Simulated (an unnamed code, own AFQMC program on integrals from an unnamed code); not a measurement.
**BSiH (singlet): AFQMC on the coupled-cluster ladder at distance Si1–B2 = 2.039 Å, 6-31G**

How near does AFQMC come to the top of the ladder for BSiH (singlet)?

The runs use the unnamed code, Gaussian basis, and an in-house AFQMC program on its integrals; all values are calculated; 6-31G, frozen cores.

To be run: Full CI; PBE (unrestricted); CCSD(T) on RHF; r2SCAN (unrestricted); PBE0 (unrestricted); B3LYP (unrestricted); wB97M-V (unrestricted); B2PLYP (unrestricted); Full CI; CCSDT(Q) on RHF; CCSDTQ on RHF; Phaseless AFQMC, CISD trial on RHF; Phaseless AFQMC, single-determinant trial on RHF; Free-projection AFQMC, CISD trial on RHF; Phaseless AFQMC, CISD trial on RHF; Phaseless AFQMC, CID trial on RHF; UHF; CCSD(T) on UHF; Full CI in the symmetry of the determinant; CCSDT(Q) on UHF; CCSDTQ on UHF; Phaseless AFQMC, CISD trial on UHF; Phaseless AFQMC, single-determinant trial on UHF; Phaseless AFQMC, CISD trial on UHF.

9 further runs of the same task are left out: 9 that didn't finish.

## 1. The system

The geometry derives from a PBE0/def2-TZVP stationary point (not a proven minimum). One bond is set to the value named and the two fragments are kept rigid.

3 atoms, charge 0, spin multiplicity 1.

Atoms are counted from 1 here; the program's logs count them from 0.

Bond lengths: Si1–B2 2.039 Å, Si1–H3 1.516 Å. Angles: B2–Si1–H3 180.0°.

## 2. Full CI

File in.yaml:

```yaml
crystal:
  periodic: [false, false, false]
  atoms:
    - {symbol: Si, position_ang: [0.000000, 0.000000, 0.174230]}
    - {symbol: B, position_ang: [0.000000, 0.000000, -1.864326]}
    - {symbol: H, position_ang: [0.000000, 0.000000, 1.690095]}
basis:
  gaussian: {orbitals: 6-31G}
correlation: {method: fci, electrons: outside_noble_gas}
```

Launch:

```sh
> dft run in.yaml --threads 1 --pin off --events-out ev --progress --plain --max-ram 16896MiB --backend cuda --devices 0, --max-vram 18GiB
```

What it wrote, cut to the lines that bear on the results:

```text
Functional definition: HF
  name "HF"
  cite "Fock, Z. Phys. 61, 126 (1930) doi:10.1007/BF01340294"
  parent pbe
[...]
499 factors; integrals over basis functions are off by at most 1.1e-7 eV
[...]
mean field -8541.52601571 eV, -313.8952914231 hartree, gradient 2.3e-6 eV, S^2 0.000000; 5 other end points of the search recorded, 0 dependent functions left out; unrestricted orbitals would lower it
6 core orbitals not correlated: weight in the atoms' cores, before any rotation towards them, 1.000 or more for the frozen orbitals, at most 0.000 for the correlated occupied ones
reference -8541.52601571 eV, -313.8952914231 hartree; 4, 4 occupied and 14, 14 virtual orbitals, 499 factors
state -8545.22099138 eV, -314.0310792743 hartree
Total energy: -8545.22099138 eV, -314.0310792743 hartree
```

Run time: 23 s. Hardware: 1 × NVIDIA H100 80GB HBM3 with 1 thread of AMD EPYC 7R13 (Zen 3), shared host; peak host memory 1.5 GiB.

From the report: 2,341,648 determinants, symmetry A1.

## 3. PBE (unrestricted)

in.yaml, as its differences from that of step 2:

```diff
@@ -8,2 +8,4 @@
   gaussian: {orbitals: 6-31G}
-correlation: {method: fci, electrons: outside_noble_gas}
+magnetization: {spin_polarized: true, initial_magnetization: 0}
+hamiltonian: {xc: {name: PBE}}
+output: {orbitals: {seedname: orbitals}}
```

Launch:

```sh
> dft run in.yaml --threads 1 --pin off --events-out ev --progress --plain --max-ram 5632MiB --backend cpu
```

What it wrote, cut to the lines that bear on the results:

```text
Functional definition: PBE
  name "PBE"
  cite "Perdew, Burke & Ernzerhof, Phys. Rev. Lett. 77, 3865 (1996) doi:10.1103/PhysRevLett.77.3865"
  parent pbe
[...]
298 factors; integrals over basis functions are off by at most 1.9e-4 eV
[...]
mean field -8557.51171978 eV, -314.4827552123 hartree, gradient 7.2e-6 eV, S^2 1.000001; 13 other end points of the search recorded, 0 dependent functions left out
reference -8557.51174940 eV, -314.4827563007 hartree; 10, 10 occupied and 14, 14 virtual orbitals, 298 factors
Total energy: -8557.51174940 eV, -314.4827563007 hartree
```

It took 2.5 s on 1 thread of AMD EPYC 7R13 (Zen 3), shared host; peak memory 1.5 GiB.

From the report: ⟨S²⟩ of the determinant 1.000 (pure singlet: 0.00). The determinant is far from a pure spin state, so its energy mixes those of several spin states (harmless only where they are near-degenerate, as at dissociation).

## 4. CCSD(T) on RHF

in.yaml, as its differences from that of step 3:

```diff
@@ -8,4 +8,3 @@
   gaussian: {orbitals: 6-31G}
-magnetization: {spin_polarized: true, initial_magnetization: 0}
-hamiltonian: {xc: {name: PBE}}
-output: {orbitals: {seedname: orbitals}}
+magnetization: {spin_polarized: false}
+correlation: {method: ccsd_t, electrons: outside_noble_gas, hamiltonian_folder: ham}
```

Launch:

```sh
> dft run in.yaml --threads 1 --pin off --events-out ev --progress --plain --max-ram 16896MiB --backend cuda --devices 0, --max-vram 18GiB
```

What it wrote, cut to the lines that bear on the results:

```text
Functional definition: HF
  name "HF"
  cite "Fock, Z. Phys. 61, 126 (1930) doi:10.1007/BF01340294"
  parent pbe
[...]
298 factors; integrals over basis functions are off by at most 1.9e-4 eV
[...]
mean field -8541.52598565 eV, -313.8952903185 hartree, gradient 2.3e-6 eV, S^2 0.000000; 5 other end points of the search recorded, 0 dependent functions left out; unrestricted orbitals would lower it
[...]
reference -8541.52598565 eV, -313.8952903185 hartree; 4, 4 occupied and 14, 14 virtual orbitals, 298 factors
second order -2.38740462 eV of doubles, -0.00000000 eV of singles
cycle   1  -3.37274826 eV  change    1.2e-3 eV  update   3.8e-3
[...]
cycle  11  -3.37443389 eV  change   -1.7e-6 eV  update   3.8e-6
perturbative correction -0.17525032 eV, -0.0064403305 hartree
Total energy: -8545.07566987 eV, -314.0257388074 hartree
```

It took 5.5 s on 1 × NVIDIA H100 80GB HBM3 with 1 thread of AMD EPYC 7R13 (Zen 3), shared host; peak host memory 1.5 GiB.

From the report: correlation -3.5497 eV; T1 0.043; largest double amplitude 0.14.

This run also writes the integrals to the folder ham.

## 5. r2SCAN (unrestricted)

in.yaml, as its differences from that of step 4:

```diff
@@ -8,3 +8,3 @@
   gaussian: {orbitals: 6-31G}
-magnetization: {spin_polarized: false}
-correlation: {method: ccsd_t, electrons: outside_noble_gas, hamiltonian_folder: ham}
+magnetization: {spin_polarized: true, initial_magnetization: 0}
+hamiltonian: {xc: {name: r2SCAN}}
```

Launch:

```sh
> dft run in.yaml --threads 1 --pin off --events-out ev --progress --plain --max-ram 5632MiB --backend cpu
```

What it wrote, cut to the lines that bear on the results:

```text
Functional definition: r2SCAN
  name "r2SCAN"
  cite "Furness, Kaplan, Ning, Perdew & Sun, J. Phys. Chem. Lett. 11, 8208 (2020) doi:10.1021/acs.jpclett.0c02405"
  cite "Furness, Kaplan, Ning, Perdew & Sun, J. Phys. Chem. Lett. 11, 9248 (2020) doi:10.1021/acs.jpclett.0c03077"
  parent r2scan
[...]
298 factors; integrals over basis functions are off by at most 1.9e-4 eV
[...]
mean field -8561.35321783 eV, -314.6239276616 hartree, gradient 8.7e-6 eV, S^2 1.000002; 12 other end points of the search recorded, 0 dependent functions left out
reference -8561.35322767 eV, -314.6239280231 hartree; 10, 10 occupied and 14, 14 virtual orbitals, 298 factors
Total energy: -8561.35322767 eV, -314.6239280231 hartree
```

It took 7 s on 1 thread of AMD EPYC 7R13 (Zen 3), shared host; peak memory 1.5 GiB.

From the report: ⟨S²⟩ of the determinant 1.000 (pure singlet: 0.00). The determinant is far from a pure spin state, so its energy mixes those of several spin states (harmless only where they are near-degenerate, as at dissociation).

## 6. PBE0 (unrestricted)

in.yaml, as its differences from that of step 5:

```diff
@@ -9,2 +9,3 @@
 magnetization: {spin_polarized: true, initial_magnetization: 0}
-hamiltonian: {xc: {name: r2SCAN}}
+hamiltonian: {xc: {name: PBE0}}
+output: {orbitals: {seedname: orbitals}}
```

The command is unchanged.

What it wrote, cut to the lines that bear on the results:

```text
Functional definition: PBE0
  name "PBE0"
  cite "Adamo & Barone, J. Chem. Phys. 110, 6158 (1999) doi:10.1063/1.478522"
  cite "Perdew, Burke & Ernzerhof, Phys. Rev. Lett. 77, 3865 (1996) doi:10.1103/PhysRevLett.77.3865"
  parent pbe
[...]
298 factors; integrals over basis functions are off by at most 1.9e-4 eV
[...]
mean field -8558.15962792 eV, -314.5065653971 hartree, gradient 3.2e-6 eV, S^2 1.000000; 9 other end points of the search recorded, 0 dependent functions left out
reference -8558.15965027 eV, -314.5065662183 hartree; 10, 10 occupied and 14, 14 virtual orbitals, 298 factors
Total energy: -8558.15965027 eV, -314.5065662183 hartree
```

It took 2 s on 1 thread of AMD EPYC 7R13 (Zen 3), shared host; peak memory 1.5 GiB.

From the report: ⟨S²⟩ of the determinant 1.000 (pure singlet: 0.00). The determinant is far from a pure spin state, so its energy mixes those of several spin states (harmless only where they are near-degenerate, as at dissociation).

## 7. B3LYP (unrestricted)

in.yaml, as its differences from that of step 6:

```diff
@@ -9,3 +9,2 @@
 magnetization: {spin_polarized: true, initial_magnetization: 0}
-hamiltonian: {xc: {name: PBE0}}
-output: {orbitals: {seedname: orbitals}}
+hamiltonian: {xc: {name: B3LYP}}
```

Launched as before.

What it wrote, cut to the lines that bear on the results:

```text
Functional definition: B3LYP
  name "B3LYP"
  cite "Stephens, Devlin, Chabalowski & Frisch, J. Phys. Chem. 98, 11623 (1994) doi:10.1021/j100096a001"
  cite "Becke, Phys. Rev. A 38, 3098 (1988) doi:10.1103/PhysRevA.38.3098"
  cite "Lee, Yang & Parr, Phys. Rev. B 37, 785 (1988) doi:10.1103/PhysRevB.37.785"
  cite "Vosko, Wilk & Nusair, Can. J. Phys. 58, 1200 (1980) doi:10.1139/p80-159"
[...]
298 factors; integrals over basis functions are off by at most 1.9e-4 eV
[...]
mean field -8563.21160105 eV, -314.6922219853 hartree, gradient 2.4e-5 eV, S^2 1.000000; 12 other end points of the search recorded, 0 dependent functions left out
reference -8563.21179879 eV, -314.6922292520 hartree; 10, 10 occupied and 14, 14 virtual orbitals, 298 factors
Total energy: -8563.21179879 eV, -314.6922292520 hartree
```

It took 2.5 s on 1 thread of AMD EPYC 7R13 (Zen 3), shared host; peak memory 1.5 GiB.

From the report: ⟨S²⟩ of the determinant 1.000 (pure singlet: 0.00). The determinant is far from a pure spin state, so its energy mixes those of several spin states (harmless only where they are near-degenerate, as at dissociation).

## 8. wB97M-V (unrestricted)

in.yaml, as its differences from that of step 7:

```diff
@@ -9,2 +9,3 @@
 magnetization: {spin_polarized: true, initial_magnetization: 0}
-hamiltonian: {xc: {name: B3LYP}}
+hamiltonian: {xc: {name: wB97M-V}}
+output: {orbitals: {seedname: orbitals}}
```

Launched as before.

What it wrote, cut to the lines that bear on the results:

```text
Functional definition: wB97M-V
  name "wB97M-V"
  cite "Mardirossian & Head-Gordon, J. Chem. Phys. 144, 214110 (2016) doi:10.1063/1.4952647"
  cite "Becke, J. Chem. Phys. 107, 8554 (1997) doi:10.1063/1.475007"
  cite "Vydrov & Van Voorhis, J. Chem. Phys. 133, 244103 (2010) doi:10.1063/1.3521275"
  # Of w^i u^j: cxij and so on, Table III.
[...]
  gx(w, u) = 1 - cx + cx01*u + cx10*w
[...]
298 factors; integrals over basis functions are off by at most 1.9e-4 eV
116 factors; integrals over basis functions are off by at most 8.2e-6 eV
[...]
mean field -8561.41732362 eV, -314.6262835060 hartree, gradient 3.5e-5 eV, S^2 1.000000; 8 other end points of the search recorded, 0 dependent functions left out
reference -8561.41735558 eV, -314.6262846806 hartree; 10, 10 occupied and 14, 14 virtual orbitals, 298 factors
Total energy: -8561.41735558 eV, -314.6262846806 hartree
```

It took 7.5 s on 1 thread of AMD EPYC 7R13 (Zen 3), shared host; peak memory 1.5 GiB.

From the report: ⟨S²⟩ of the determinant 1.000 (pure singlet: 0.00). The determinant is far from a pure spin state, so its energy mixes those of several spin states (harmless only where they are near-degenerate, as at dissociation).

## 9. B2PLYP (unrestricted)

in.yaml, as its differences from that of step 8:

```diff
@@ -9,3 +9,3 @@
 magnetization: {spin_polarized: true, initial_magnetization: 0}
-hamiltonian: {xc: {name: wB97M-V}}
-output: {orbitals: {seedname: orbitals}}
+hamiltonian: {xc: {name: B2PLYP}}
+correlation: {electrons: outside_noble_gas}
```

Launched as before.

What it wrote, cut to the lines that bear on the results:

```text
Functional definition: B2PLYP
  name "B2PLYP"
  cite "Grimme, J. Chem. Phys. 124, 034108 (2006) doi:10.1063/1.2148954"
  cite "Becke, Phys. Rev. A 38, 3098 (1988) doi:10.1103/PhysRevA.38.3098"
  cite "Lee, Yang & Parr, Phys. Rev. B 37, 785 (1988) doi:10.1103/PhysRevB.37.785"
[...]
298 factors; integrals over basis functions are off by at most 1.9e-4 eV
[...]
mean field -8556.72903603 eV, -314.4539921148 hartree, gradient 1.2e-6 eV, S^2 1.000001; 11 other end points of the search recorded, 0 dependent functions left out
6 core orbitals not correlated: weight in the atoms' cores, before any rotation towards them, 1.000 or more for the frozen orbitals, at most 0.000 for the correlated occupied ones
reference -8556.72916280 eV, -314.4539967734 hartree; 4, 4 occupied and 14, 14 virtual orbitals, 298 factors
second order -3.16405256 eV of doubles, -0.00000000 eV of singles
Total energy: -8557.58345699 eV, -314.4853915059 hartree
```

Wall time 2.1 s (1 thread of AMD EPYC 7R13 (Zen 3), shared host); peak memory 1.5 GiB.

From the report: ⟨S²⟩ of the determinant 1.000 (pure singlet: 0.00). The determinant is far from a pure spin state, so its energy mixes those of several spin states (harmless only where they are near-degenerate, as at dissociation).

## 10. Full CI

File in.yaml:

```yaml
hamiltonian:
  integrals:
    folder: ../ham
correlation: {method: fci}
```

Launch:

```sh
> dft run in.yaml --threads 1 --pin off --events-out ev --progress --plain --max-ram 16896MiB --backend cuda --devices 0, --max-vram 18GiB
```

What it wrote:

```text
Functional definition: HF
  name "HF"
  cite "Fock, Z. Phys. 61, 126 (1930) doi:10.1007/BF01340294"
  parent pbe
  exchange = exact_x
  correlation = 0
reference -8541.52598565 eV, -313.8952903185 hartree; 4, 4 occupied and 14, 14 virtual orbitals, 298 factors
state -8545.22095103 eV, -314.0310777915 hartree
Total energy: -8545.22095103 eV, -314.0310777915 hartree
```

Wall time 22 s (1 × NVIDIA H100 80GB HBM3 with 1 thread of AMD EPYC 7R13 (Zen 3), shared host); peak host memory 1.5 GiB.

From the report: 2,341,648 determinants.

## 11. CCSDT(Q) on RHF

File in.yaml:

```yaml
crystal:
  periodic: [false, false, false]
  atoms:
    - {symbol: Si, position_ang: [0.000000, 0.000000, 0.174230]}
    - {symbol: B, position_ang: [0.000000, 0.000000, -1.864326]}
    - {symbol: H, position_ang: [0.000000, 0.000000, 1.690095]}
basis:
  gaussian: {orbitals: 6-31G}
magnetization: {spin_polarized: false}
correlation: {method: ccsdt_q, electrons: outside_noble_gas}
```

Launched as before.

What it wrote, cut to the lines that bear on the results:

```text
Functional definition: HF
  name "HF"
  cite "Fock, Z. Phys. 61, 126 (1930) doi:10.1007/BF01340294"
  parent pbe
[...]
499 factors; integrals over basis functions are off by at most 1.1e-7 eV
[...]
mean field -8541.52601571 eV, -313.8952914231 hartree, gradient 2.3e-6 eV, S^2 0.000000; 5 other end points of the search recorded, 0 dependent functions left out; unrestricted orbitals would lower it
[...]
reference -8541.52601571 eV, -313.8952914231 hartree; 4, 4 occupied and 14, 14 virtual orbitals, 499 factors
second order -2.38742827 eV of doubles, -0.00000000 eV of singles
cycle   1  -2.88744301 eV  change   -5.0e-1 eV  update   1.2e-1
[...]
cycle  11  -3.62749281 eV  change   -2.4e-7 eV  update   1.9e-7
perturbative correction -0.04212863 eV, -0.0015481986 hartree
WARN: these amplitudes may be one of several solutions (largest doubles amplitude 0.55, level shift 0.00 eV)
Total energy: -8545.19563715 eV, -314.0301475236 hartree
```

Wall time 8.5 s (1 × NVIDIA H100 80GB HBM3 with 1 thread of AMD EPYC 7R13 (Zen 3), shared host); peak host memory 1.5 GiB.

From the report: correlation -3.6696 eV; T1 0.043; largest double amplitude 0.55. The report flags that the cluster equations may have other roots.

## 12. CCSDTQ on RHF

in.yaml, as its differences from that of step 11:

```diff
@@ -9,2 +9,2 @@
 magnetization: {spin_polarized: false}
-correlation: {method: ccsdt_q, electrons: outside_noble_gas}
+correlation: {method: ccsdtq, electrons: outside_noble_gas}
```

Same command.

What it wrote, cut to the lines that bear on the results:

```text
Functional definition: HF
  name "HF"
  cite "Fock, Z. Phys. 61, 126 (1930) doi:10.1007/BF01340294"
  parent pbe
[...]
499 factors; integrals over basis functions are off by at most 1.1e-7 eV
[...]
mean field -8541.52601571 eV, -313.8952914231 hartree, gradient 2.3e-6 eV, S^2 0.000000; 5 other end points of the search recorded, 0 dependent functions left out; unrestricted orbitals would lower it
[...]
reference -8541.52601571 eV, -313.8952914231 hartree; 4, 4 occupied and 14, 14 virtual orbitals, 499 factors
second order -2.38742827 eV of doubles, -0.00000000 eV of singles
cycle   1  -2.88744380 eV  change   -5.0e-1 eV  update   1.2e-1
[...]
cycle  33  -3.69028085 eV  change   -1.6e-8 eV  update   9.9e-7
WARN: these amplitudes may be one of several solutions (largest doubles amplitude 0.93, level shift 0.00 eV)
Total energy: -8545.21629656 eV, -314.0309067430 hartree
```

Wall time 10 s (1 × NVIDIA H100 80GB HBM3 with 1 thread of AMD EPYC 7R13 (Zen 3), shared host); peak host memory 1.5 GiB.

From the report: correlation -3.6903 eV; T1 0.041; largest double amplitude 0.93. The report flags that the cluster equations may have other roots.

## 13. Phaseless AFQMC, CISD trial on RHF

It reads the integrals that the CCSD(T) run on this determinant wrote.

Launch:

```sh
> afqmc ham --method phaseless --trial cisd --walkers 4000 --populations 20 --least-time 60 --time-step 0.005 --steps-per-block 50 --equilibration-blocks 28 --max-blocks 4000 --target-error 0.00017 --factor-cut 1e-05 --seed 3202 --release-times 0.24,0.51,0.99,1.62,2.4 --release-step 0.03 --release-every 3 --taylor-order 6
```

What it wrote:

```text
orbitals 18  electrons 4 4  factors 106 of 298
reference energy -313.89529032 Eh
CCSD correlation -0.12400781 Eh in 16 cycles, weight of the determinant in the CISD state 0.8235
energy of the start -314.019307 Eh
 block  time / (1/Eh)  mean weight  energy / Eh
     1     0.250  0.9999  -314.018222
     2     0.500  1.0000  -314.018367
     3     0.750  1.0000  -314.018926
     4     1.000  0.9999  -314.019622
     5     1.250  1.0001  -314.020539
     6     1.500  1.0001  -314.021029
     7     1.750  1.0000  -314.021637
     8     2.000  1.0001  -314.022606
     9     2.250  0.9999  -314.023270
    10     2.500  1.0001  -314.023362
    11     2.750  0.9999  -314.023252
    13     3.250  1.0001  -314.023825
    15     3.750  1.0000  -314.024500
    17     4.250  0.9999  -314.025288
    19     4.750  1.0000  -314.025791
    21     5.250  1.0000  -314.026625
    23     5.750  1.0001  -314.026418
    25     6.250  1.0001  -314.026207
    27     6.750  1.0000  -314.025713
    29     7.250  0.9999  -314.025207
    31     7.750  0.9999  -314.025275
    33     8.250  1.0000  -314.026313
    35     8.750  1.0000  -314.026831
    37     9.250  1.0000  -314.025229
    39     9.750  1.0002  -314.025663
    41    10.250  0.9999  -314.026105
    43    10.750  1.0000  -314.026522
    45    11.250  0.9999  -314.025806
    47    11.750  1.0000  -314.026130
    49    12.250  0.9999  -314.025383
    51    12.750  0.9996  -314.027268
    53    13.250  0.9999  -314.026447
    55    13.750  1.0001  -314.027814
    57    14.250  0.9999  -314.026558
    59    14.750  0.9999  -314.025578
    61    15.250  1.0000  -314.025291
    63    15.750  1.0000  -314.025624
    65    16.250  1.0002  -314.026785
    67    16.750  1.0002  -314.025812
    69    17.250  1.0001  -314.026714
    71    17.750  1.0000  -314.028240
    73    18.250  0.9998  -314.026259
    75    18.750  0.9999  -314.027294
    77    19.250  1.0001  -314.026674
    79    19.750  0.9997  -314.026796
    81    20.250  1.0002  -314.025535
    83    20.750  1.0000  -314.026071
    85    21.250  1.0002  -314.027337
    87    21.750  0.9999  -314.025818
    89    22.250  1.0000  -314.026822
    91    22.750  0.9998  -314.026949
    93    23.250  1.0000  -314.027236
    95    23.750  1.0000  -314.026717
    97    24.250  1.0001  -314.026095
error from the spread of 20 populations
released: time / (1/Eh)  energy / Eh  error  mean overlap
  0.24  -314.026651  0.000132  0.9993
  0.51  -314.027057  0.000151  0.9987
  0.99  -314.027312  0.000153  0.9986
  1.62  -314.027616  0.000174  0.9981
  2.40  -314.028005  0.000173  0.9957
energy -314.026365 +/- 0.000168 Eh
```

Energy -8545.0927 ± 0.0046 eV. Caveats: constraint bias not in the error.

[end of part 1 of 4]
